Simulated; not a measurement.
# C5H6: single points with varied inputs, part 2 of 2

Gaussian basis; the settings change from run to run. Earlier steps stand in the parts before.

### Step 9. PBE0-DH/cc-pVTZ-DK

File in.yaml:

```yaml
crystal:
  periodic: [false, false, false]
  atoms:
    - {symbol: C, position_ang: [-1.430649, 1.967218, 1.821569]}
    - {symbol: C, position_ang: [-0.880884, 1.049243, 1.270388]}
    - {symbol: C, position_ang: [-0.238371, -0.051886, 0.652855]}
    - {symbol: C, position_ang: [0.245322, -0.034931, -0.591365]}
    - {symbol: C, position_ang: [0.920115, -1.185027, -1.245075]}
    - {symbol: H, position_ang: [-1.915503, 2.783742, 2.301366]}
    - {symbol: H, position_ang: [-0.146474, -0.955508, 1.252018]}
    - {symbol: H, position_ang: [0.143249, 0.877687, -1.173254]}
    - {symbol: H, position_ang: [1.938053, -0.919580, -1.548398]}
    - {symbol: H, position_ang: [0.391906, -1.480250, -2.157481]}
    - {symbol: H, position_ang: [0.973237, -2.050698, -0.582634]}
basis:
  gaussian: {orbitals: cc-pVTZ-DK}
hamiltonian: {xc: {name: PBE0-DH}}
```

Launch:

```
$ dft run in.yaml --threads 4 --pin off --events-out ev --progress --plain --max-ram 10444MiB
```

The log of the run:

```text
Functional definition: PBE0-DH
  name "PBE0-DH"
  cite "Brémond & Adamo, J. Chem. Phys. 135, 024106 (2011) doi:10.1063/1.3604569"
  cite "Perdew, Burke & Ernzerhof, Phys. Rev. Lett. 77, 3865 (1996) doi:10.1103/PhysRevLett.77.3865"
  parameter a = 1/2
  parameter c = 1/8
  exchange = (1 - a)*pbe_x + a*exact_x
  correlation = (1 - c)*pbe_c + c*(mp2_os + mp2_ss)
1329 factors; integrals over basis functions are off by at most 8.5e-4 eV
mean field evaluation 1: about -5269.4328 eV, gradient 4.6e1 eV
mean field evaluation 2: about -5269.6719 eV, gradient 4.5e1 eV
mean field evaluation 4: about -5274.3642 eV, gradient 5.4e0 eV
mean field evaluation 8: about -5274.4398 eV, gradient 5.6e-1 eV
mean field evaluation 16: about -5274.4406 eV, gradient 1.2e-4 eV
mean field -5274.44057185 eV, -193.8321158713 hartree, gradient 4.9e-6 eV, S^2 0.000000; 0 other end points of the search recorded, 0 dependent functions left out
5 core orbitals not correlated: weight in the atoms' cores, before any rotation towards them, 1.000 or more for the frozen orbitals, at most 0.000 for the correlated occupied ones
reference -5274.44059055 eV, -193.8321165586 hartree; 13, 13 occupied and 216, 216 virtual orbitals, 1329 factors
second order -26.90554330 eV of doubles, -0.00000000 eV of singles
Total energy: -5277.80378347 eV, -193.9557116185 hartree
Relativity: scalar
```

It took 3.3 s on 4 threads of Arm Neoverse V2, shared host; peak memory 0.51 GiB.

### Step 10. B97M-V/aug-cc-pVTZ

This run has high accuracy.

Edit in.yaml of step 9 so:

```diff
@@ -15,3 +15,5 @@
 basis:
-  gaussian: {orbitals: cc-pVTZ-DK}
-hamiltonian: {xc: {name: PBE0-DH}}
+  gaussian: {orbitals: aug-cc-pVTZ}
+hamiltonian: {xc: {name: B97M-V}}
+accuracy: high
+output: {forces: true}
```

Launched as before.

The log of the run:

```text
Functional definition: B97M-V
  name "B97M-V"
  cite "Mardirossian & Head-Gordon, J. Chem. Phys. 142, 074111 (2015) doi:10.1063/1.4907719"
  cite "Becke, J. Chem. Phys. 107, 8554 (1997) doi:10.1063/1.475007"
  cite "Vydrov & Van Voorhis, J. Chem. Phys. 133, 244103 (2010) doi:10.1063/1.3521275"
  # Of w^i u^j: cxij and so on, Table III.
  parameter cx00 = 1.000
  parameter cx01 = 1.308
  parameter cx02 = 1.901
  parameter cx10 = 0.416
  parameter cx11 = 3.070
  parameter css00 = 1.000
  parameter css02 = -1.855
  parameter css10 = -5.668
  parameter css32 = -20.497
  parameter css42 = -20.364
  parameter cos00 = 1.000
  parameter cos01 = 1.573
  parameter cos03 = -6.298
  parameter cos10 = 2.535
  parameter cos32 = -6.427
  parameter b = 6.0
  parameter c = 0.01
  gx(w, u) = cx00 + cx01*u + cx02*u^2 + (cx10 + cx11*u)*w
  gss(w, u) = css00 + css02*u^2 + css10*w + (css32*w^3 + css42*w^4)*u^2
  gos(w, u) = cos00 + cos01*u + cos03*u^3 + cos10*w + cos32*w^3*u^2
  exchange = spin_sum(e_x_unif_s*gx(b97_w, b97_u_x))
  correlation = spin_sum(e_c_pw_mod_same_spin*gss(b97_w, b97_u_same))
      + integral(e_c_pw_mod_opposite_spin*gos(b97_w_opposite, b97_u_opposite)) + vv10(b, c)
5365 factors; integrals over basis functions are off by at most 6.2e-9 eV
mean field evaluation 1: about -5270.1789 eV, gradient 7.0e1 eV
mean field evaluation 2: about -5260.2215 eV, gradient 8.9e1 eV
mean field evaluation 4: about -5282.2828 eV, gradient 1.1e1 eV
mean field evaluation 8: about -5282.5472 eV, gradient 5.1e-1 eV
mean field evaluation 16: about -5282.5477 eV, gradient 3.7e-5 eV
mean field -5282.54766697 eV, -194.1300461217 hartree, gradient 5.8e-8 eV, S^2 0.000000; 0 other end points of the search recorded, 0 dependent functions left out
the calculation of the forces begins
reference -5282.54767843 eV, -194.1300465428 hartree; 18, 18 occupied and 350, 350 virtual orbitals, 5365 factors
Total energy: -5282.54767843 eV, -194.1300465428 hartree
Atom 0 at    -1.430649     1.967218     1.821569 Å, force    -0.100139     0.160273     0.106641 eV/Å
Atom 1 at    -0.880884     1.049243     1.270388 Å, force     0.083636    -0.148262    -0.075446 eV/Å
Atom 2 at    -0.238371    -0.051886     0.652855 Å, force    -0.129238     0.105041     0.230826 eV/Å
Atom 3 at     0.245322    -0.034931    -0.591365 Å, force     0.039690     0.051367    -0.145774 eV/Å
Atom 4 at     0.920115    -1.185027    -1.245075 Å, force     0.021263    -0.024904    -0.031721 eV/Å
Atom 5 at    -1.915503     2.783742     2.301366 Å, force     0.155918    -0.260370    -0.156620 eV/Å
Atom 6 at    -0.146474    -0.955508     1.252018 Å, force    -0.010468     0.163040    -0.123080 eV/Å
Atom 7 at     0.143249     0.877687    -1.173254 Å, force     0.024979    -0.189156     0.111335 eV/Å
Atom 8 at     1.938053    -0.919580    -1.548398 Å, force    -0.199535    -0.071259     0.042915 eV/Å
Atom 9 at     0.391906    -1.480250    -2.157481 Å, force     0.124934     0.044851     0.170514 eV/Å
Atom 10 at     0.973237    -2.050698    -0.582634 Å, force    -0.011039     0.169379    -0.129589 eV/Å
Dipole moment:     0.111742    -0.124111    -0.169294 e Å
```

Wall time 74 s (4 threads of Arm Neoverse V2, shared host); peak memory 4.5 GiB.

Largest force 0.342 eV/Å, dipole 1.14 D.

### Step 11. The runs in one table

```
              level  charge  multiplicity  geometry  functions  energy (eV)   time
  PBEsol/cc-pVTZ-DK      -1             2   relaxed        234    -5252.777  4.3 s
LC-wPBE/aug-cc-pVDZ       0             1   relaxed        169    -5276.912  2.2 s
     PBE0-DH/STO-3G       0             1   relaxed         31    -5208.110  0.8 s
       RPA/def2-SVP       1             2    shaken        100    -5252.422  1.5 s
 B97M-V/aug-cc-pVTZ       0             3   relaxed        368    -5279.087   22 s
B2PLYP/x2c-TZVPPall       0             1   relaxed        239    -5279.690    9 s
 PBEsol/aug-cc-pVTZ       0             3    shaken        368    -5248.546   33 s
 PBE0-DH/cc-pVTZ-DK       0             1   relaxed        234    -5277.804  3.3 s
 B97M-V/aug-cc-pVTZ       0             1   relaxed        368    -5282.548   74 s
```

### Step 12. Outcome

What follows sums up all 2 parts.

| quantity | value |
| --- | --- |
| runs | 9 |
| quickest | PBE0-DH/STO-3G, 0.8 s |
| slowest | B97M-V/aug-cc-pVTZ, 74 s |
| spread of total energies, same state and geometry | 74.4 eV |
| dipole, same state and geometry | 0.76 to 1.15 D |

Run time spans a factor of 93, from PBE0-DH/STO-3G to B97M-V/aug-cc-pVTZ. The jobs differ in tasks and options as well as level. Total energies at one charge and spin differ by 74 eV between levels, so only differences within one level mean anything. At the PBE0-D4/def2-TZVP geometry and in the same state, runs without warnings or point charges leave forces up to 1.83 eV/Å (PBE0-DH/STO-3G). At that geometry and state the dipole changes by 52 % between the lowest and highest value.
